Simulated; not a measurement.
# C₂H (doublet): SPW92, PBE, r2SCAN, PBE0, B3LYP over a scan of the distance C1–C2, cc-pVDZ, part 2 of 3

Gaussian basis; cc-pVDZ, all electrons in the functionals. The steps go on from the part before.

## 14. r2SCAN, 1.093 Å

Input file in.yaml:

```yaml
crystal:
  periodic: [false, false, false]
  atoms:
    - {symbol: C, position_ang: [0.000000, 0.000000, 0.008994]}
    - {symbol: C, position_ang: [0.000000, 0.000000, -1.084006]}
    - {symbol: H, position_ang: [0.000000, 0.000000, 1.075011]}
basis:
  gaussian: {orbitals: cc-pVDZ}
magnetization: {spin_polarized: true, initial_magnetization: 1}
hamiltonian: {xc: {name: r2SCAN}}
```

Run with:

```sh
$ dft run in.yaml --threads 1 --pin off --events-out ev --progress --plain --max-ram 8192MiB --backend cpu
```

What it wrote, shortened:

```text
Functional definition: r2SCAN
  name "r2SCAN"
  cite "Furness, Kaplan, Ning, Perdew & Sun, J. Phys. Chem. Lett. 11, 8208 (2020) doi:10.1021/acs.jpclett.0c02405"
  cite "Furness, Kaplan, Ning, Perdew & Sun, J. Phys. Chem. Lett. 11, 9248 (2020) doi:10.1021/acs.jpclett.0c03077"
  parent r2scan
[...]
418 factors; their error is unknown
[...]
mean field -2082.44307027 eV, -76.5283713019 hartree, gradient 5.5e-5 eV, S^2 0.777233; 0 other end points of the search recorded, 0 dependent functions left out
reference -2082.44307594 eV, -76.5283715103 hartree; 7, 6 occupied and 26, 27 virtual orbitals, 418 factors
Total energy: -2082.44307594 eV, -76.5283715103 hartree
```

Run time: 1 s. Hardware: 1 thread of AMD EPYC 7R13, shared host.

From the report: ⟨S²⟩ of the determinant 0.777 (pure doublet: 0.75).

## 15. r2SCAN, 1.200 Å

Input file in.yaml:

```yaml
crystal:
  periodic: [false, false, false]
  atoms:
    - {symbol: C, position_ang: [0.000000, 0.000000, 0.044733]}
    - {symbol: C, position_ang: [0.000000, 0.000000, -1.155483]}
    - {symbol: H, position_ang: [0.000000, 0.000000, 1.110750]}
basis:
  gaussian: {orbitals: cc-pVDZ}
magnetization: {spin_polarized: true, initial_magnetization: 1}
hamiltonian: {xc: {name: r2SCAN}}
output: {forces: true}
```

Same command.

What it wrote:

```text
Functional definition: r2SCAN
  name "r2SCAN"
  cite "Furness, Kaplan, Ning, Perdew & Sun, J. Phys. Chem. Lett. 11, 8208 (2020) doi:10.1021/acs.jpclett.0c02405"
  cite "Furness, Kaplan, Ning, Perdew & Sun, J. Phys. Chem. Lett. 11, 9248 (2020) doi:10.1021/acs.jpclett.0c03077"
  parent r2scan
  parameter k0 = 0.174
  parameter k1 = 0.065
  parameter a1 = 4.9479
  exchange = r2scan_x(k0 = k0, k1 = k1, a1 = a1)
  correlation = r2scan_c
418 factors; their error is unknown
mean field evaluation 1: about -2080.0111 eV, gradient 2.5e1 eV
mean field evaluation 2: about -2071.2770 eV, gradient 4.3e1 eV
mean field evaluation 4: about -2083.3229 eV, gradient 4.5e0 eV
mean field evaluation 8: about -2083.4520 eV, gradient 1.1e-1 eV
mean field evaluation 16: about -2083.4424 eV, gradient 2.7e-4 eV
mean field -2083.44238299 eV, -76.5650953668 hartree, gradient 5.4e-5 eV, S^2 0.800560; 1 other end points of the search recorded, 0 dependent functions left out
the calculation of the forces begins
reference -2083.44238861 eV, -76.5650955733 hartree; 7, 6 occupied and 26, 27 virtual orbitals, 418 factors
Total energy: -2083.44238861 eV, -76.5650955733 hartree
Atom 0 at     0.000000     0.000000     0.044733 Å, force    -0.000000     0.000000     1.513458 eV/Å
Atom 1 at     0.000000     0.000000    -1.155483 Å, force     0.000000    -0.000000    -1.834184 eV/Å
Atom 2 at     0.000000     0.000000     1.110750 Å, force     0.000000    -0.000000     0.320726 eV/Å
Dipole moment:    -0.000000     0.000000     0.152786 e Å
```

Run time: 1.3 s. Hardware: 1 thread of AMD EPYC 7R13, shared host.

From the report: ⟨S²⟩ of the determinant 0.801 (pure doublet: 0.75).

## 16. r2SCAN, 1.320 Å

Input file in.yaml:

```yaml
crystal:
  periodic: [false, false, false]
  atoms:
    - {symbol: C, position_ang: [0.000000, 0.000000, 0.084661]}
    - {symbol: C, position_ang: [0.000000, 0.000000, -1.235339]}
    - {symbol: H, position_ang: [0.000000, 0.000000, 1.150678]}
basis:
  gaussian: {orbitals: cc-pVDZ}
magnetization: {spin_polarized: true, initial_magnetization: 1}
hamiltonian: {xc: {name: r2SCAN}}
```

Same command.

What it wrote, shortened:

```text
Functional definition: r2SCAN
  name "r2SCAN"
  cite "Furness, Kaplan, Ning, Perdew & Sun, J. Phys. Chem. Lett. 11, 8208 (2020) doi:10.1021/acs.jpclett.0c02405"
  cite "Furness, Kaplan, Ning, Perdew & Sun, J. Phys. Chem. Lett. 11, 9248 (2020) doi:10.1021/acs.jpclett.0c03077"
  parent r2scan
[...]
418 factors; their error is unknown
[...]
mean field -2083.13522844 eV, -76.5538076454 hartree, gradient 1.1e-5 eV, S^2 0.781779; 7 other end points of the search recorded, 0 dependent functions left out
reference -2083.13523398 eV, -76.5538078489 hartree; 7, 6 occupied and 26, 27 virtual orbitals, 418 factors
Total energy: -2083.13523398 eV, -76.5538078489 hartree
```

Wall time 4.2 s (1 thread of AMD EPYC 7R13, shared host).

From the report: ⟨S²⟩ of the determinant 0.782 (pure doublet: 0.75).

From 1.200 Å: +0.307 eV.

## 17. r2SCAN, 1.617 Å

Input file in.yaml:

```yaml
crystal:
  periodic: [false, false, false]
  atoms:
    - {symbol: C, position_ang: [0.000000, 0.000000, 0.183661]}
    - {symbol: C, position_ang: [0.000000, 0.000000, -1.433339]}
    - {symbol: H, position_ang: [0.000000, 0.000000, 1.249678]}
basis:
  gaussian: {orbitals: cc-pVDZ}
magnetization: {spin_polarized: true, initial_magnetization: 1}
hamiltonian: {xc: {name: r2SCAN}}
output: {forces: true}
```

The command is unchanged.

What it wrote:

```text
Functional definition: r2SCAN
  name "r2SCAN"
  cite "Furness, Kaplan, Ning, Perdew & Sun, J. Phys. Chem. Lett. 11, 8208 (2020) doi:10.1021/acs.jpclett.0c02405"
  cite "Furness, Kaplan, Ning, Perdew & Sun, J. Phys. Chem. Lett. 11, 9248 (2020) doi:10.1021/acs.jpclett.0c03077"
  parent r2scan
  parameter k0 = 0.174
  parameter k1 = 0.065
  parameter a1 = 4.9479
  exchange = r2scan_x(k0 = k0, k1 = k1, a1 = a1)
  correlation = r2scan_c
418 factors; their error is unknown
mean field evaluation 1: about -2080.2576 eV, gradient 1.3e1 eV
mean field evaluation 2: about -2073.8102 eV, gradient 3.4e1 eV
mean field evaluation 4: about -2081.1677 eV, gradient 8.1e-1 eV
mean field evaluation 8: about -2081.1793 eV, gradient 1.2e-1 eV
mean field evaluation 16: about -2081.1727 eV, gradient 3.2e-3 eV
mean field evaluation 32: about -2081.1727 eV, gradient 4.7e-6 eV
mean field -2081.17270949 eV, -76.4816864044 hartree, gradient 9.9e-6 eV, S^2 0.807692; 4 other end points of the search recorded, 0 dependent functions left out
the calculation of the forces begins
reference -2081.17271518 eV, -76.4816866134 hartree; 7, 6 occupied and 26, 27 virtual orbitals, 418 factors
Total energy: -2081.17271518 eV, -76.4816866134 hartree
Atom 0 at     0.000000     0.000000     0.183661 Å, force     0.000000    -0.000000   -10.035486 eV/Å
Atom 1 at     0.000000     0.000000    -1.433339 Å, force    -0.000000     0.000000     8.910480 eV/Å
Atom 2 at     0.000000     0.000000     1.249678 Å, force    -0.000000     0.000000     1.125006 eV/Å
Dipole moment:     0.000000     0.000000     0.446907 e Å
```

It took 2.4 s on 1 thread of AMD EPYC 7R13, shared host.

From the report: ⟨S²⟩ of the determinant 0.808 (pure doublet: 0.75).

From 1.200 Å: +2.270 eV.

## 18. r2SCAN, 2.187 Å

Input file in.yaml:

```yaml
crystal:
  periodic: [false, false, false]
  atoms:
    - {symbol: C, position_ang: [0.000000, 0.000000, 0.373661]}
    - {symbol: C, position_ang: [0.000000, 0.000000, -1.813339]}
    - {symbol: H, position_ang: [0.000000, 0.000000, 1.439678]}
basis:
  gaussian: {orbitals: cc-pVDZ}
magnetization: {spin_polarized: true, initial_magnetization: 1}
hamiltonian: {xc: {name: r2SCAN}}
```

Launched as before.

What it wrote, shortened:

```text
Functional definition: r2SCAN
  name "r2SCAN"
  cite "Furness, Kaplan, Ning, Perdew & Sun, J. Phys. Chem. Lett. 11, 8208 (2020) doi:10.1021/acs.jpclett.0c02405"
  cite "Furness, Kaplan, Ning, Perdew & Sun, J. Phys. Chem. Lett. 11, 9248 (2020) doi:10.1021/acs.jpclett.0c03077"
  parent r2scan
[...]
418 factors; their error is unknown
[...]
mean field -2077.44167503 eV, -76.3445734170 hartree, gradient 2.1e-5 eV, S^2 1.751671; 9 other end points of the search recorded, 0 dependent functions left out
reference -2077.44168130 eV, -76.3445736472 hartree; 7, 6 occupied and 26, 27 virtual orbitals, 418 factors
Total energy: -2077.44168130 eV, -76.3445736472 hartree
```

Run time: 4.8 s. Hardware: 1 thread of AMD EPYC 7R13, shared host.

From the report: ⟨S²⟩ of the determinant 1.752 (pure doublet: 0.75). The determinant is far from a pure spin state, so its energy mixes those of several spin states (harmless only where they are near-degenerate, as at dissociation).

From 1.200 Å: +6.001 eV.

## 19. r2SCAN, 3.181 Å

Input file in.yaml:

```yaml
crystal:
  periodic: [false, false, false]
  atoms:
    - {symbol: C, position_ang: [0.000000, 0.000000, 0.704994]}
    - {symbol: C, position_ang: [0.000000, 0.000000, -2.476006]}
    - {symbol: H, position_ang: [0.000000, 0.000000, 1.771011]}
basis:
  gaussian: {orbitals: cc-pVDZ}
magnetization: {spin_polarized: true, initial_magnetization: 1}
hamiltonian: {xc: {name: r2SCAN}}
```

The command is unchanged.

What it wrote, shortened:

```text
Functional definition: r2SCAN
  name "r2SCAN"
  cite "Furness, Kaplan, Ning, Perdew & Sun, J. Phys. Chem. Lett. 11, 8208 (2020) doi:10.1021/acs.jpclett.0c02405"
  cite "Furness, Kaplan, Ning, Perdew & Sun, J. Phys. Chem. Lett. 11, 9248 (2020) doi:10.1021/acs.jpclett.0c03077"
  parent r2scan
[...]
418 factors; their error is unknown
[...]
mean field -2075.76774603 eV, -76.2830576605 hartree, gradient 7.5e-6 eV, S^2 2.031933; 15 other end points of the search recorded, 0 dependent functions left out
reference -2075.76775296 eV, -76.2830579153 hartree; 7, 6 occupied and 26, 27 virtual orbitals, 418 factors
Total energy: -2075.76775296 eV, -76.2830579153 hartree
```

Wall time 6.5 s (1 thread of AMD EPYC 7R13, shared host).

From the report: ⟨S²⟩ of the determinant 2.032 (pure doublet: 0.75). The determinant is far from a pure spin state, so its energy mixes those of several spin states (harmless only where they are near-degenerate, as at dissociation).

From 1.200 Å: +7.675 eV.

## 20. PBE0, 1.093 Å

Input file in.yaml:

```yaml
crystal:
  periodic: [false, false, false]
  atoms:
    - {symbol: C, position_ang: [0.000000, 0.000000, 0.008994]}
    - {symbol: C, position_ang: [0.000000, 0.000000, -1.084006]}
    - {symbol: H, position_ang: [0.000000, 0.000000, 1.075011]}
basis:
  gaussian: {orbitals: cc-pVDZ}
magnetization: {spin_polarized: true, initial_magnetization: 1}
hamiltonian: {xc: {name: PBE0}}
output: {orbitals: {seedname: orbitals}}
```

Launched as before.

What it wrote, shortened:

```text
Functional definition: PBE0
  name "PBE0"
  cite "Adamo & Barone, J. Chem. Phys. 110, 6158 (1999) doi:10.1063/1.478522"
  cite "Perdew, Burke & Ernzerhof, Phys. Rev. Lett. 77, 3865 (1996) doi:10.1103/PhysRevLett.77.3865"
  parent pbe
[...]
310 factors; integrals over basis functions are off by at most 1.1e-3 eV
[...]
mean field -2081.05005495 eV, -76.4771789331 hartree, gradient 6.3e-5 eV, S^2 0.769819; 1 other end points of the search recorded, 0 dependent functions left out
reference -2081.05006957 eV, -76.4771794704 hartree; 7, 6 occupied and 26, 27 virtual orbitals, 310 factors
Total energy: -2081.05006957 eV, -76.4771794704 hartree
```

Wall time 0.57 s (1 thread of AMD EPYC 7R13, shared host).

From the report: ⟨S²⟩ of the determinant 0.770 (pure doublet: 0.75).

## 21. PBE0, 1.200 Å

Input file in.yaml:

```yaml
crystal:
  periodic: [false, false, false]
  atoms:
    - {symbol: C, position_ang: [0.000000, 0.000000, 0.044733]}
    - {symbol: C, position_ang: [0.000000, 0.000000, -1.155483]}
    - {symbol: H, position_ang: [0.000000, 0.000000, 1.110750]}
basis:
  gaussian: {orbitals: cc-pVDZ}
magnetization: {spin_polarized: true, initial_magnetization: 1}
hamiltonian: {xc: {name: PBE0}}
output: {forces: true, orbitals: {seedname: orbitals}}
```

The command is unchanged.

What it wrote:

```text
Functional definition: PBE0
  name "PBE0"
  cite "Adamo & Barone, J. Chem. Phys. 110, 6158 (1999) doi:10.1063/1.478522"
  cite "Perdew, Burke & Ernzerhof, Phys. Rev. Lett. 77, 3865 (1996) doi:10.1103/PhysRevLett.77.3865"
  parent pbe
  parameter a = 0.25
  parameter kappa = 0.804
  parameter beta = 0.06672455060314922
  exchange = (1 - a)*pbe_x(kappa = kappa, mu = beta*pi^2/3) + a*exact_x
  correlation = pbe_c(beta = beta)
310 factors; integrals over basis functions are off by at most 1.3e-3 eV
mean field evaluation 1: about -2079.4216 eV, gradient 2.2e1 eV
mean field evaluation 2: about -2077.8033 eV, gradient 2.8e1 eV
mean field evaluation 4: about -2081.9896 eV, gradient 6.9e-1 eV
mean field evaluation 8: about -2082.0046 eV, gradient 2.5e-2 eV
mean field evaluation 16: about -2081.2085 eV, gradient 8.6e0 eV
mean field -2082.00458530 eV, -76.5122572766 hartree, gradient 1.7e-5 eV, S^2 0.786707; 1 other end points of the search recorded, 0 dependent functions left out
the calculation of the forces begins
reference -2082.00460002 eV, -76.5122578173 hartree; 7, 6 occupied and 26, 27 virtual orbitals, 310 factors
Total energy: -2082.00460002 eV, -76.5122578173 hartree
Atom 0 at     0.000000     0.000000     0.044733 Å, force     0.000000     0.000000     1.066412 eV/Å
Atom 1 at     0.000000     0.000000    -1.155483 Å, force    -0.000000    -0.000000    -1.383660 eV/Å
Atom 2 at     0.000000     0.000000     1.110750 Å, force    -0.000000     0.000000     0.317248 eV/Å
Dipole moment:    -0.000000     0.000000     0.156436 e Å
```

Wall time 0.64 s (1 thread of AMD EPYC 7R13, shared host).

From the report: ⟨S²⟩ of the determinant 0.787 (pure doublet: 0.75).

## 22. PBE0, 1.320 Å

Input file in.yaml:

```yaml
crystal:
  periodic: [false, false, false]
  atoms:
    - {symbol: C, position_ang: [0.000000, 0.000000, 0.084661]}
    - {symbol: C, position_ang: [0.000000, 0.000000, -1.235339]}
    - {symbol: H, position_ang: [0.000000, 0.000000, 1.150678]}
basis:
  gaussian: {orbitals: cc-pVDZ}
magnetization: {spin_polarized: true, initial_magnetization: 1}
hamiltonian: {xc: {name: PBE0}}
output: {orbitals: {seedname: orbitals}}
```

The command is unchanged.

What it wrote, shortened:

```text
Functional definition: PBE0
  name "PBE0"
  cite "Adamo & Barone, J. Chem. Phys. 110, 6158 (1999) doi:10.1063/1.478522"
  cite "Perdew, Burke & Ernzerhof, Phys. Rev. Lett. 77, 3865 (1996) doi:10.1103/PhysRevLett.77.3865"
  parent pbe
[...]
312 factors; integrals over basis functions are off by at most 3.9e-4 eV
[...]
mean field -2081.71026570 eV, -76.5014412307 hartree, gradient 2.6e-6 eV, S^2 0.756735; 4 other end points of the search recorded, 0 dependent functions left out
reference -2081.71028005 eV, -76.5014417579 hartree; 7, 6 occupied and 26, 27 virtual orbitals, 312 factors
Total energy: -2081.71028005 eV, -76.5014417579 hartree
```

Wall time 1.6 s (1 thread of AMD EPYC 7R13, shared host).

From the report: ⟨S²⟩ of the determinant 0.757 (pure doublet: 0.75).

From 1.200 Å: +0.294 eV.

## 23. PBE0, 1.617 Å

Input file in.yaml:

```yaml
crystal:
  periodic: [false, false, false]
  atoms:
    - {symbol: C, position_ang: [0.000000, 0.000000, 0.183661]}
    - {symbol: C, position_ang: [0.000000, 0.000000, -1.433339]}
    - {symbol: H, position_ang: [0.000000, 0.000000, 1.249678]}
basis:
  gaussian: {orbitals: cc-pVDZ}
magnetization: {spin_polarized: true, initial_magnetization: 1}
hamiltonian: {xc: {name: PBE0}}
output: {forces: true, orbitals: {seedname: orbitals}}
```

Launched as before.

What it wrote:

```text
Functional definition: PBE0
  name "PBE0"
  cite "Adamo & Barone, J. Chem. Phys. 110, 6158 (1999) doi:10.1063/1.478522"
  cite "Perdew, Burke & Ernzerhof, Phys. Rev. Lett. 77, 3865 (1996) doi:10.1103/PhysRevLett.77.3865"
  parent pbe
  parameter a = 0.25
  parameter kappa = 0.804
  parameter beta = 0.06672455060314922
  exchange = (1 - a)*pbe_x(kappa = kappa, mu = beta*pi^2/3) + a*exact_x
  correlation = pbe_c(beta = beta)
310 factors; integrals over basis functions are off by at most 1.2e-3 eV
mean field evaluation 1: about -2078.9471 eV, gradient 1.1e1 eV
mean field evaluation 2: about -2076.7549 eV, gradient 2.2e1 eV
mean field evaluation 4: about -2079.5986 eV, gradient 4.6e-1 eV
mean field evaluation 8: about -2079.6056 eV, gradient 1.3e-1 eV
mean field evaluation 16: about -2079.6173 eV, gradient 5.0e-3 eV
mean field evaluation 32: about -2079.5639 eV, gradient 3.7e-1 eV
mean field -2079.61729484 eV, -76.4245259701 hartree, gradient 1.1e-5 eV, S^2 0.842504; 3 other end points of the search recorded, 0 dependent functions left out
the calculation of the forces begins
reference -2079.61730962 eV, -76.4245265134 hartree; 7, 6 occupied and 26, 27 virtual orbitals, 310 factors
Total energy: -2079.61730962 eV, -76.4245265134 hartree
Atom 0 at     0.000000     0.000000     0.183661 Å, force    -0.000000     0.000000   -10.351655 eV/Å
Atom 1 at     0.000000     0.000000    -1.433339 Å, force     0.000000     0.000000     9.304387 eV/Å
Atom 2 at     0.000000     0.000000     1.249678 Å, force     0.000000    -0.000000     1.047268 eV/Å
Dipole moment:     0.000000     0.000000     0.442733 e Å
```

Wall time 0.85 s (1 thread of AMD EPYC 7R13, shared host).

From the report: ⟨S²⟩ of the determinant 0.843 (pure doublet: 0.75).

From 1.200 Å: +2.387 eV.

(Continued in part 3 of 3.)
